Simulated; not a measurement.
# AlO (quartet): wave-function methods side by side, 6-31G

Aim: climb from Hartree-Fock through coupled cluster for AlO (quartet) at one geometry and basis, and see what each rung misses.

Computed with an electronic-structure code, Gaussian basis. Level: 6-31G, core rule «outside noble gas», up to 6 orbitals frozen.

To be run: UHF; CCSD(T) on ROHF; CCSD(T) on UHF; BCCD(T) on ROHF; CISD; CCSDT(Q) on ROHF; CCSDT(Q) on UHF; CISDTQ; CCSDTQ on ROHF; CCSDTQ on UHF; Full CI; Full CI, several states.

23 further runs of the same task are left out: 8 for a known fault of the program, 4 that didn't finish, 11 set aside as unsound or not needed.

### 1 What is computed

The geometry is a PBE0/def2-TZVP stationary point (not a proven minimum).

2 atoms, charge 0, spin multiplicity 4.

Atoms are counted from 1 here; the program's logs count them from 0.

Bond lengths: Al1–O2 1.784 Å.

Geometry (Å):

```
Al    0.0000    0.0000    0.0000
O     0.0000    0.0000    1.7841
```

In the tables R marks a restricted open-shell determinant and U an unrestricted one; energies count from the table's Hartree-Fock row.

### 2 UHF

in.yaml

```yaml
crystal:
  periodic: [false, false, false]
  atoms:
    - {symbol: Al, position_ang: [0.000000, 0.000000, 0.000000]}
    - {symbol: O, position_ang: [0.000000, 0.000000, 1.784100]}
basis:
  gaussian: {orbitals: 6-31G}
magnetization: {spin_polarized: true, initial_magnetization: 3}
hamiltonian: {xc: hf}
output: {orbitals: {seedname: orbitals}}
```

On the command line:

```bash
> dft run in.yaml --threads 1 --pin off --events-out ev --progress --plain --max-ram 2393MiB
```

The program printed:

```text
Functional definition: HF
  name "HF"
  cite "Fock, Z. Phys. 61, 126 (1930) doi:10.1007/BF01340294"
  parent pbe
  exchange = exact_x
  correlation = 0
213 factors; integrals over basis functions are off by at most 1.6e-4 eV
mean field evaluation 1: about -8614.6902 eV, gradient 7.7e0 eV
mean field evaluation 2: about -8614.7875 eV, gradient 7.5e0 eV
mean field evaluation 4: about -8615.5804 eV, gradient 2.2e0 eV
mean field evaluation 8: about -8615.7335 eV, gradient 1.6e-1 eV
mean field evaluation 16: about -8615.7753 eV, gradient 2.8e-1 eV
mean field evaluation 32: about -8615.5927 eV, gradient 2.2e0 eV
mean field evaluation 64: about -8615.7349 eV, gradient 6.9e-2 eV
mean field evaluation 96: about -8614.5752 eV, gradient 1.3e1 eV
mean field evaluation 128: about -8613.1222 eV, gradient 1.1e1 eV
mean field evaluation 160: about -8615.7346 eV, gradient 3.9e-2 eV
mean field evaluation 192: about -8615.9711 eV, gradient 1.3e-3 eV
mean field -8615.97107482 eV, -316.6310968846 hartree, gradient 2.6e-5 eV, S^2 3.758147; 4 other end points of the search recorded, 0 dependent functions left out
reference -8615.97107482 eV, -316.6310968846 hartree; 12, 9 occupied and 10, 13 virtual orbitals, 213 factors
Total energy: -8615.97107482 eV, -316.6310968846 hartree
```

Wall time 1 s (1 thread of Intel Xeon at 2.50GHz, shared host).

From the report: ⟨S²⟩ of the determinant 3.758 (pure quartet: 3.75).

### 3 CCSD(T) on ROHF

in.yaml

```yaml
crystal:
  periodic: [false, false, false]
  atoms:
    - {symbol: Al, position_ang: [0.000000, 0.000000, 0.000000]}
    - {symbol: O, position_ang: [0.000000, 0.000000, 1.784100]}
basis:
  gaussian: {orbitals: 6-31G}
magnetization: {spin_polarized: false, initial_magnetization: 3}
correlation: {method: ccsd_t, electrons: outside_noble_gas}
```

Same command.

The program printed, cut to the lines that bear on the results:

```text
Functional definition: HF
  name "HF"
  cite "Fock, Z. Phys. 61, 126 (1930) doi:10.1007/BF01340294"
  parent pbe
[...]
213 factors; integrals over basis functions are off by at most 1.6e-4 eV
[...]
mean field -8615.91398115 eV, -316.6289987310 hartree, gradient 1.7e-6 eV, S^2 3.750000; 15 other end points of the search recorded, 0 dependent functions left out
[...]
determinant -8615.91398115 eV, -316.6289987310 hartree, with singles and doubles -8618.94967386 eV, -316.7405583803 hartree
determinant -8615.66076814 eV, -316.6196933245 hartree, with singles and doubles -8618.64752784 eV, -316.7294547190 hartree
determinant -8614.16661224 eV, -316.5647841078 hartree, with singles and doubles -8617.10781366 eV, -316.6728712664 hartree
determinant -8613.53018645 eV, -316.5413958916 hartree, with singles and doubles -8616.03010570 eV, -316.6332662295 hartree
determinant -8612.59170297 eV, -316.5069072598 hartree, with singles and doubles -8615.96969675 eV, -316.6310462417 hartree
determinant -8611.47429145 eV, -316.4658431439 hartree, with singles and doubles -8614.24536901 eV, -316.5676783657 hartree
determinant -8615.91398115 eV, -316.6289987310 hartree, with singles and doubles -8618.97200040 eV, -316.7413788658 hartree
determinant -8615.66076814 eV, -316.6196933245 hartree, with singles and doubles -8618.65276474 eV, -316.7296471714 hartree
[...]
6 core orbitals not correlated: weight in the atoms' cores, before any rotation towards them, 1.000 or more for the frozen orbitals, at most 0.000 for the correlated occupied ones
reference -8615.91398115 eV, -316.6289987310 hartree; 6, 3 occupied and 10, 13 virtual orbitals, 213 factors
second order -2.71658822 eV of doubles, -0.02370624 eV of singles
cycle   1  -3.05801727 eV  change    2.0e-6 eV  update   4.8e-6
perturbative correction -0.09717370 eV, -0.0035710676 hartree
Total energy: -8619.06917212 eV, -316.7449498605 hartree
```

It took 5.5 s on 1 thread of Intel Xeon at 2.50GHz, shared host.

From the report: correlation -3.1552 eV; T1 0.031; largest double amplitude 0.11.

### 4 CCSD(T) on UHF

Edit in.yaml of step 3 so:

```diff
@@ -7,3 +7,3 @@
   gaussian: {orbitals: 6-31G}
-magnetization: {spin_polarized: false, initial_magnetization: 3}
+magnetization: {spin_polarized: true, initial_magnetization: 3}
 correlation: {method: ccsd_t, electrons: outside_noble_gas}
```

The command is unchanged.

The program printed, cut to the lines that bear on the results:

```text
Functional definition: HF
  name "HF"
  cite "Fock, Z. Phys. 61, 126 (1930) doi:10.1007/BF01340294"
  parent pbe
[...]
213 factors; integrals over basis functions are off by at most 1.6e-4 eV
[...]
mean field -8615.97107482 eV, -316.6310968846 hartree, gradient 8.1e-6 eV, S^2 3.758147; 15 other end points of the search recorded, 0 dependent functions left out
determinant -8615.97107482 eV, -316.6310968846 hartree, with singles and doubles -8618.95265267 eV, -316.7406678496 hartree
determinant -8615.73462626 eV, -316.6224075604 hartree, with singles and doubles -8618.65171460 eV, -316.7296085797 hartree
determinant -8614.21728915 eV, -316.5666464501 hartree, with singles and doubles -8617.10906426 eV, -316.6729172254 hartree
determinant -8613.63363762 eV, -316.5451976520 hartree, with singles and doubles -8616.03157342 eV, -316.6333201674 hartree
determinant -8612.71567706 eV, -316.5114632236 hartree, with singles and doubles -8615.98447220 eV, -316.6315892293 hartree
determinant -8615.97107482 eV, -316.6310968846 hartree, with singles and doubles -8618.97499120 eV, -316.7414887754 hartree
determinant -8615.73462626 eV, -316.6224075604 hartree, with singles and doubles -8618.65636655 eV, -316.7297795358 hartree
6 core orbitals not correlated: weight in the atoms' cores, before any rotation towards them, 1.000 or more for the frozen orbitals, at most 0.000 for the correlated occupied ones
reference -8615.97107482 eV, -316.6310968846 hartree; 6, 3 occupied and 10, 13 virtual orbitals, 213 factors
second order -2.69220606 eV of doubles, -0.00000000 eV of singles
cycle   1  -3.00391587 eV  change    5.1e-7 eV  update   3.4e-6
perturbative correction -0.09368491 eV, -0.0034428568 hartree
Total energy: -8619.06867559 eV, -316.7449316135 hartree
```

Run time: 4.3 s. Hardware: 1 thread of Intel Xeon at 2.50GHz, shared host.

From the report: ⟨S²⟩ of the determinant 3.758 (pure quartet: 3.75); correlation -3.0976 eV; T1 0.027; largest double amplitude 0.11.

### 5 BCCD(T) on ROHF

in.yaml

```yaml
crystal:
  periodic: [false, false, false]
  atoms:
    - {symbol: Al, position_ang: [0.000000, 0.000000, 0.000000]}
    - {symbol: O, position_ang: [0.000000, 0.000000, 1.784100]}
basis:
  gaussian: {orbitals: 6-31G}
magnetization: {spin_polarized: false, initial_magnetization: 3}
correlation: {method: bccd_t, electrons: outside_noble_gas}
```

Launched as before.

The program printed, cut to the lines that bear on the results:

```text
Functional definition: HF
  name "HF"
  cite "Fock, Z. Phys. 61, 126 (1930) doi:10.1007/BF01340294"
  parent pbe
[...]
213 factors; integrals over basis functions are off by at most 1.6e-4 eV
[...]
mean field -8615.91398115 eV, -316.6289987310 hartree, gradient 1.7e-6 eV, S^2 3.750000; 15 other end points of the search recorded, 0 dependent functions left out
[...]
determinant -8615.91398115 eV, -316.6289987310 hartree, with singles and doubles -8618.94967386 eV, -316.7405583803 hartree
determinant -8615.66076814 eV, -316.6196933245 hartree, with singles and doubles -8618.64752784 eV, -316.7294547190 hartree
determinant -8614.16661224 eV, -316.5647841078 hartree, with singles and doubles -8617.10781366 eV, -316.6728712664 hartree
determinant -8613.53018645 eV, -316.5413958916 hartree, with singles and doubles -8616.03010570 eV, -316.6332662295 hartree
determinant -8612.59170297 eV, -316.5069072598 hartree, with singles and doubles -8615.96969675 eV, -316.6310462417 hartree
determinant -8611.47429145 eV, -316.4658431439 hartree, with singles and doubles -8614.24536901 eV, -316.5676783657 hartree
determinant -8615.91398115 eV, -316.6289987310 hartree, with singles and doubles -8618.97200040 eV, -316.7413788658 hartree
determinant -8615.66076814 eV, -316.6196933245 hartree, with singles and doubles -8618.65276474 eV, -316.7296471714 hartree
[...]
6 core orbitals not correlated: weight in the atoms' cores, before any rotation towards them, 1.000 or more for the frozen orbitals, at most 0.000 for the correlated occupied ones
reference -8615.91398115 eV, -316.6289987310 hartree; 6, 3 occupied and 10, 13 virtual orbitals, 213 factors
second order -2.71658822 eV of doubles, -0.02370624 eV of singles
cycle   1  -3.03777882 eV  change    2.0e-2 eV  update   1.7e-2
[...]
cycle  13  -3.03440243 eV  change    7.7e-6 eV  update   1.0e-5
perturbative correction -0.11800914 eV, -0.0043367560 hartree
Total energy: -8619.06639273 eV, -316.7448477197 hartree
```

Wall time 4.6 s (1 thread of Intel Xeon at 2.50GHz, shared host).

From the report: correlation -3.1524 eV; largest double amplitude 0.12.

### 6 CISD

Edit in.yaml of step 5 so:

```diff
@@ -8,2 +8,2 @@
 magnetization: {spin_polarized: false, initial_magnetization: 3}
-correlation: {method: bccd_t, electrons: outside_noble_gas}
+correlation: {active_space: {ras: {orbitals: [3, 3, 10], electrons: 9, max_holes: 2, max_particles: 2}, fixed_orbitals: true}}
```

Launched as before.

The program printed, cut to the lines that bear on the results:

```text
Functional definition: HF
  name "HF"
  cite "Fock, Z. Phys. 61, 126 (1930) doi:10.1007/BF01340294"
  parent pbe
[...]
213 factors; integrals over basis functions are off by at most 1.6e-4 eV
[...]
mean field -8615.91398115 eV, -316.6289987310 hartree, gradient 1.7e-6 eV, S^2 3.750000; 13 other end points of the search recorded, 0 dependent functions left out
reference -8615.91398115 eV, -316.6289987310 hartree; 12, 9 occupied and 10, 13 virtual orbitals, 213 factors
state -8618.87399068 eV, -316.7377770749 hartree
Total energy: -8618.87399068 eV, -316.7377770749 hartree
```

Run time: 2.7 s. Hardware: 1 thread of Intel Xeon at 2.50GHz, shared host.

From the report: 3,231 determinants.

### 7 CCSDT(Q) on ROHF

Edit in.yaml of step 6 so:

```diff
@@ -8,2 +8,2 @@
 magnetization: {spin_polarized: false, initial_magnetization: 3}
-correlation: {active_space: {ras: {orbitals: [3, 3, 10], electrons: 9, max_holes: 2, max_particles: 2}, fixed_orbitals: true}}
+correlation: {method: ccsdt_q, electrons: outside_noble_gas}
```

Same command.

The program printed, cut to the lines that bear on the results:

```text
Functional definition: HF
  name "HF"
  cite "Fock, Z. Phys. 61, 126 (1930) doi:10.1007/BF01340294"
  parent pbe
[...]
392 factors; integrals over basis functions are off by at most 8.6e-8 eV
[...]
mean field -8615.91421397 eV, -316.6290072870 hartree, gradient 1.9e-6 eV, S^2 3.750000; 15 other end points of the search recorded, 0 dependent functions left out
[...]
determinant -8615.91421397 eV, -316.6290072870 hartree, with singles and doubles -8618.94993898 eV, -316.7405681233 hartree
determinant -8615.66100972 eV, -316.6197022023 hartree, with singles and doubles -8618.64779977 eV, -316.7294647124 hartree
determinant -8614.16686755 eV, -316.5647934905 hartree, with singles and doubles -8617.10810377 eV, -316.6728819279 hartree
determinant -8613.53041678 eV, -316.5414043559 hartree, with singles and doubles -8616.03037660 eV, -316.6332761850 hartree
determinant -8612.59206607 eV, -316.5069206036 hartree, with singles and doubles -8615.97007910 eV, -316.6310602926 hartree
determinant -8611.47463759 eV, -316.4658558641 hartree, with singles and doubles -8614.24575238 eV, -316.5676924545 hartree
determinant -8615.91421397 eV, -316.6290072870 hartree, with singles and doubles -8618.97226510 eV, -316.7413885932 hartree
determinant -8615.66100972 eV, -316.6197022023 hartree, with singles and doubles -8618.65303667 eV, -316.7296571649 hartree
[...]
6 core orbitals not correlated: weight in the atoms' cores, before any rotation towards them, 1.000 or more for the frozen orbitals, at most 0.000 for the correlated occupied ones
reference -8615.91421397 eV, -316.6290072870 hartree; 6, 3 occupied and 10, 13 virtual orbitals, 392 factors
second order -2.71663117 eV of doubles, -0.02370515 eV of singles
cycle   1  -2.82726751 eV  change   -8.6e-2 eV  update   7.9e-2
[...]
cycle  31  -3.31195570 eV  change    5.1e-7 eV  update   2.9e-7
perturbative correction -0.03192683 eV, -0.0011732894 hartree
WARN: these amplitudes may be one of several solutions (largest doubles amplitude 0.64, level shift 0.00 eV)
Total energy: -8619.25809650 eV, -316.7518927035 hartree
```

Wall time 12 s (1 thread of Intel Xeon at 2.50GHz, shared host).

From the report: correlation -3.3439 eV; T1 0.036; largest double amplitude 0.64. The report flags that the cluster equations may have other roots.

### 8 CCSDT(Q) on UHF

Edit in.yaml of step 7 so:

```diff
@@ -7,3 +7,3 @@
   gaussian: {orbitals: 6-31G}
-magnetization: {spin_polarized: false, initial_magnetization: 3}
+magnetization: {spin_polarized: true, initial_magnetization: 3}
 correlation: {method: ccsdt_q, electrons: outside_noble_gas}
```

The command is unchanged.

The program printed, cut to the lines that bear on the results:

```text
Functional definition: HF
  name "HF"
  cite "Fock, Z. Phys. 61, 126 (1930) doi:10.1007/BF01340294"
  parent pbe
[...]
392 factors; integrals over basis functions are off by at most 8.6e-8 eV
[...]
mean field -8615.97130459 eV, -316.6311053286 hartree, gradient 9.8e-6 eV, S^2 3.758147; 15 other end points of the search recorded, 0 dependent functions left out
determinant -8615.97130459 eV, -316.6311053286 hartree, with singles and doubles -8618.95291761 eV, -316.7406775862 hartree
determinant -8615.73486383 eV, -316.6224162908 hartree, with singles and doubles -8618.65198639 eV, -316.7296185677 hartree
determinant -8614.21754305 eV, -316.5666557808 hartree, with singles and doubles -8617.10935414 eV, -316.6729278780 hartree
determinant -8613.63386904 eV, -316.5452061563 hartree, with singles and doubles -8616.03184339 eV, -316.6333300885 hartree
determinant -8612.71602805 eV, -316.5114761222 hartree, with singles and doubles -8615.98485131 eV, -316.6316031615 hartree
determinant -8615.97130459 eV, -316.6311053286 hartree, with singles and doubles -8618.97525566 eV, -316.7414984942 hartree
determinant -8615.73486383 eV, -316.6224162908 hartree, with singles and doubles -8618.65663823 eV, -316.7297895196 hartree
6 core orbitals not correlated: weight in the atoms' cores, before any rotation towards them, 1.000 or more for the frozen orbitals, at most 0.000 for the correlated occupied ones
reference -8615.97130459 eV, -316.6311053286 hartree; 6, 3 occupied and 10, 13 virtual orbitals, 392 factors
second order -2.69225050 eV of doubles, -0.00000000 eV of singles
cycle   1  -2.78414025 eV  change   -9.2e-2 eV  update   7.6e-2
[...]
cycle  31  -3.25618471 eV  change   -1.5e-8 eV  update   2.5e-7
perturbative correction -0.03411827 eV, -0.0012538232 hartree
WARN: these amplitudes may be one of several solutions (largest doubles amplitude 0.64, level shift 0.00 eV)
Total energy: -8619.26160757 eV, -316.7520217327 hartree
```

Wall time 11 s (1 thread of Intel Xeon at 2.50GHz, shared host).

From the report: ⟨S²⟩ of the determinant 3.758 (pure quartet: 3.75); correlation -3.2903 eV; T1 0.033; largest double amplitude 0.64. The report flags that the cluster equations may have other roots.

### 9 CISDTQ

in.yaml

```yaml
crystal:
  periodic: [false, false, false]
  atoms:
    - {symbol: Al, position_ang: [0.000000, 0.000000, 0.000000]}
    - {symbol: O, position_ang: [0.000000, 0.000000, 1.784100]}
basis:
  gaussian: {orbitals: 6-31G}
magnetization: {spin_polarized: false, initial_magnetization: 3}
correlation: {active_space: {ras: {orbitals: [3, 3, 10], electrons: 9, max_holes: 4, max_particles: 4}, fixed_orbitals: true}}
```

Launched as before.

The program printed, cut to the lines that bear on the results:

```text
Functional definition: HF
  name "HF"
  cite "Fock, Z. Phys. 61, 126 (1930) doi:10.1007/BF01340294"
  parent pbe
[...]
213 factors; integrals over basis functions are off by at most 1.6e-4 eV
[...]
mean field -8615.91398115 eV, -316.6289987310 hartree, gradient 1.7e-6 eV, S^2 3.750000; 13 other end points of the search recorded, 0 dependent functions left out
reference -8615.91398115 eV, -316.6289987310 hartree; 12, 9 occupied and 10, 13 virtual orbitals, 213 factors
state -8619.22234251 eV, -316.7505787684 hartree
Total energy: -8619.22234251 eV, -316.7505787684 hartree
```

Wall time 29 s (1 thread of Intel Xeon at 2.50GHz, shared host).

From the report: 180,864 determinants.

### 10 CCSDTQ on ROHF

Edit in.yaml of step 9 so:

```diff
@@ -8,2 +8,2 @@
 magnetization: {spin_polarized: false, initial_magnetization: 3}
-correlation: {active_space: {ras: {orbitals: [3, 3, 10], electrons: 9, max_holes: 4, max_particles: 4}, fixed_orbitals: true}}
+correlation: {method: ccsdtq, electrons: outside_noble_gas}
```

Launched as before.

The program printed, cut to the lines that bear on the results:

```text
Functional definition: HF
  name "HF"
  cite "Fock, Z. Phys. 61, 126 (1930) doi:10.1007/BF01340294"
  parent pbe
[...]
392 factors; integrals over basis functions are off by at most 8.6e-8 eV
[...]
mean field -8615.91421397 eV, -316.6290072870 hartree, gradient 1.9e-6 eV, S^2 3.750000; 15 other end points of the search recorded, 0 dependent functions left out
[...]
determinant -8615.91421397 eV, -316.6290072870 hartree, with singles and doubles -8618.94993898 eV, -316.7405681233 hartree
determinant -8615.66100972 eV, -316.6197022023 hartree, with singles and doubles -8618.64779977 eV, -316.7294647124 hartree
determinant -8614.16686755 eV, -316.5647934905 hartree, with singles and doubles -8617.10810377 eV, -316.6728819279 hartree
determinant -8613.53041678 eV, -316.5414043559 hartree, with singles and doubles -8616.03037660 eV, -316.6332761850 hartree
determinant -8612.59206607 eV, -316.5069206036 hartree, with singles and doubles -8615.97007910 eV, -316.6310602926 hartree
determinant -8611.47463759 eV, -316.4658558641 hartree, with singles and doubles -8614.24575238 eV, -316.5676924545 hartree
determinant -8615.91421397 eV, -316.6290072870 hartree, with singles and doubles -8618.97226510 eV, -316.7413885932 hartree
determinant -8615.66100972 eV, -316.6197022023 hartree, with singles and doubles -8618.65303667 eV, -316.7296571649 hartree
[...]
6 core orbitals not correlated: weight in the atoms' cores, before any rotation towards them, 1.000 or more for the frozen orbitals, at most 0.000 for the correlated occupied ones
reference -8615.91421397 eV, -316.6290072870 hartree; 6, 3 occupied and 10, 13 virtual orbitals, 392 factors
second order -2.71663117 eV of doubles, -0.02370515 eV of singles
cycle   1  -2.82726751 eV  change   -8.6e-2 eV  update   7.9e-2
[...]
cycle  38  -3.33438152 eV  change    2.7e-7 eV  update   8.5e-7
WARN: these amplitudes may be one of several solutions (largest doubles amplitude 0.68, level shift 0.00 eV)
Total energy: -8619.24859549 eV, -316.7515435476 hartree
```

Run time: 1.8 min. Hardware: 1 thread of Intel Xeon at 2.50GHz, shared host; peak memory 0.3 GiB.

From the report: correlation -3.3344 eV; T1 0.036; largest double amplitude 0.68. The report flags that the cluster equations may have other roots.

[end of part 1 of 2]
